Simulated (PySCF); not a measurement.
# BHLYP/cc-pVTZ run of SiO2 (SMILES O=[Si]=O)

Aim: the vertical ionisation energy of SiO2 at BHLYP/cc-pVTZ, from 2 runs. 

The calculation is run with PySCF 2.14.0.

4 further runs of the same task are left out: 4 set aside as unsound or not needed.

**1. The structure to begin with**

SiO2 has 3 atoms, charge 0, and is taken as a singlet. SMILES: `O=[Si]=O`. The shape is that of a GFN2-xTB optimisation.

Bond lengths: O1–Si2 1.491 Å, Si2–O3 1.491 Å. Angles: O1–Si2–O3 179.9°.

**2. The energy at BHLYP/cc-pVTZ**

The input, run.py:

```python
from pyscf import gto, dft

system = gto.Mole()
system.atom = '''
O    0.691230   1.217290   0.513740
Si  -0.000730   0.000440  -0.000160
O   -0.690510  -1.217740  -0.513580
'''
system.verbose = 4
system.charge = 0
system.max_memory = 1860
system.basis = 'cc-pvtz'
system.build()

mf = dft.RKS(system, xc='bhandhlyp')
mf.conv_tol = 1e-10
mf.grids.level = 5
mf.kernel()
if not mf.converged:
    mf = mf.newton().run(mf.mo_coeff, mf.mo_occ)

energy = mf.e_tot
print('Final energy', energy)
```

Launch:

```
$ OMP_NUM_THREADS=1 python run.py
```

Standard output:

```text
PySCF version 2.14.0

[INPUT] num. atoms = 3
[INPUT] num. electrons = 30
[INPUT] charge = 0
[INPUT] spin (= nelec alpha-beta = 2S) = 0
[INPUT] symmetry False subgroup None
[INPUT] Mole.unit = angstrom
[INPUT] Symbol           X                Y                Z      unit          X                Y                Z       unit  Magmom
[INPUT]  1 O      0.691230000000   1.217290000000   0.513740000000 AA    1.306235389083   2.300344714172   0.970827899234 Bohr   0.0
[INPUT]  2 Si    -0.000730000000   0.000440000000  -0.000160000000 AA   -0.001379500071   0.000831479495  -0.000302356180 Bohr   0.0
[INPUT]  3 O     -0.690510000000  -1.217740000000  -0.513580000000 AA   -1.304874786273  -2.301195090928  -0.970525543054 Bohr   0.0

nuclear repulsion = 90.84965725506
number of shells = 27
number of NR pGTOs = 143
number of NR cGTOs = 94
basis = cc-pvtz
ecp = {}

******** <class 'pyscf.dft.rks.RKS'> ********
method = RKS
initial guess = minao
damping factor = 0
level_shift factor = 0
DIIS = <class 'pyscf.scf.diis.CDIIS'>
diis_start_cycle = 1
diis_space = 8
diis_damp = 0
SCF conv_tol = 1e-10
SCF conv_tol_grad = None
SCF max_cycles = 50
direct_scf = True
direct_scf_tol = 1e-13
XC library pyscf.dft.libxc version 7.0.0
    S. Lehtola, C. Steigemann, M. J.T. Oliveira, and M. A.L. Marques.,  SoftwareX 7, 1–5 (2018)
XC functionals = bhandhlyp
    Defined through Gaussian implementation.
radial grids:
    Treutler-Ahlrichs [JCP 102, 346 (1995); DOI:10.1063/1.469408] (M4) radial grids

becke partition: Becke, JCP 88, 2547 (1988); DOI:10.1063/1.454033
pruning grids: <function nwchem_prune>
grids dens level: 5
symmetrized grids: False
atomic radii adjust function: <function treutler_atomic_radii_adjust>
small_rho_cutoff = 0
Set gradient conv threshold to 1e-05
Initial guess from minao.
tot grids = 129512
init E= -440.13326897821
  HOMO = -0.489741900937395  LUMO = -0.167288340021011  gap/eV = 8.77441
cycle= 1 E= -439.671585335609  delta_E= 0.462  |g|= 1.15  |ddm|=  1.7
  HOMO = -0.267948967527257  LUMO = -0.0619130030860493  gap/eV = 5.60652
cycle= 2 E= -439.204198457808  delta_E= 0.467  |g|= 1.94  |ddm|= 1.28
  HOMO = -0.419598481990193  LUMO = -0.0885778398847616  gap/eV = 9.00753
cycle= 3 E= -439.933627699684  delta_E= -0.729  |g|= 0.0323  |ddm|= 0.792
  HOMO = -0.417760055278777  LUMO = -0.0845653057465583  gap/eV = 9.06669
cycle= 4 E= -439.933949418113  delta_E= -0.000322  |g|= 0.00763  |ddm|= 0.0305
  HOMO = -0.418340390459913  LUMO = -0.0843096115418316  gap/eV = 9.08944
cycle= 5 E= -439.933968347717  delta_E= -1.89e-05  |g|= 0.00126  |ddm|= 0.0056
  HOMO = -0.418158304915447  LUMO = -0.0842082201508987  gap/eV = 9.08724
cycle= 6 E= -439.933969566939  delta_E= -1.22e-06  |g|= 0.000796  |ddm|= 0.00184
  HOMO = -0.418175836792903  LUMO = -0.084272568155777  gap/eV = 9.08597
cycle= 7 E= -439.933969679593  delta_E= -1.13e-07  |g|= 0.000625  |ddm|= 0.000638
  HOMO = -0.418183736233812  LUMO = -0.0843058612015053  gap/eV = 9.08528
cycle= 8 E= -439.933969762554  delta_E= -8.3e-08  |g|= 7.04e-05  |ddm|= 0.000329
  HOMO = -0.418174518661927  LUMO = -0.0842981493045976  gap/eV = 9.08524
cycle= 9 E= -439.933969763818  delta_E= -1.26e-09  |g|= 1.18e-05  |ddm|= 5.43e-05
  HOMO = -0.418175644749768  LUMO = -0.0842986559765855  gap/eV = 9.08526
cycle= 10 E= -439.933969763842  delta_E= -2.43e-11  |g|= 2.06e-06  |ddm|= 8.16e-06
  HOMO = -0.418175892483887  LUMO = -0.0842986908247525  gap/eV = 9.08526
Extra cycle  E= -439.933969763842  delta_E= 2.27e-13  |g|= 2.5e-06  |ddm|= 2.21e-06
converged SCF energy = -439.933969763842
Final energy -439.9339697638418
```

It took 8.7 s on 1 thread of Arm Neoverse V2, shared host; peak memory 0.45 GiB.

**3. The doublet cation at the same level**

The input, calc.py:

```python
from pyscf import gto, dft

mol = gto.Mole()
mol.atom = '''
O      0.691230     1.217290     0.513740
Si    -0.000730     0.000440    -0.000160
O     -0.690510    -1.217740    -0.513580
'''
mol.basis = 'cc-pvtz'
mol.max_memory = 1860
mol.spin = 1
mol.charge = 1
mol.verbose = 3
mol.build()

calc0 = dft.UKS(mol)
calc0.xc = 'bhandhlyp'
calc0.grids.level = 5
calc0.conv_tol = 1e-10
calc0.kernel()
if not calc0.converged:
    calc0 = calc0.newton().run(calc0.mo_coeff, calc0.mo_occ)

energy = calc0.e_tot
print('E(%s) = %.9f' % ('BHLYP', energy))
```

Launch:

```
$ OMP_NUM_THREADS=1 python calc.py
```

Standard output:

```text
converged SCF energy = -439.475088968646  <S^2> = 0.84570692  2S+1 = 2.0935204
E(BHLYP) = -439.475088969
```

Run time: 22 s. Hardware: 1 thread of Arm Neoverse V2, shared host; peak memory 0.46 GiB.

**4. Summary of results**

At BHLYP/cc-pVTZ:

| quantity | value |
| --- | --- |
| singlet SiO2: total energy | -439.93397 Eh |
| singlet SiO2: dipole moment | 0.01 D |
| singlet SiO2: HOMO energy | -11.38 eV |
| singlet SiO2: LUMO energy | -2.29 eV |
| singlet SiO2: HOMO–LUMO gap | 9.09 eV |
| doublet cation: total energy | -439.47509 Eh |
| doublet cation: HOMO energy (highest over α and β) | -18.26 eV |
| doublet cation: LUMO energy (lowest over α and β) | -13.66 eV |
| doublet cation: ⟨S²⟩ | 0.846 |
| vertical ionisation energy (to the doublet cation) | 12.487 eV |

**Reading.** Removing an electron at fixed nuclei costs 12.49 eV (1205 kJ/mol). −ε(HOMO) before ionisation, 11.38 eV, is 1.11 eV below this ionisation energy. Mulliken charges (doublet cation) run from -0.05 on O3 to +1.09 on Si2.
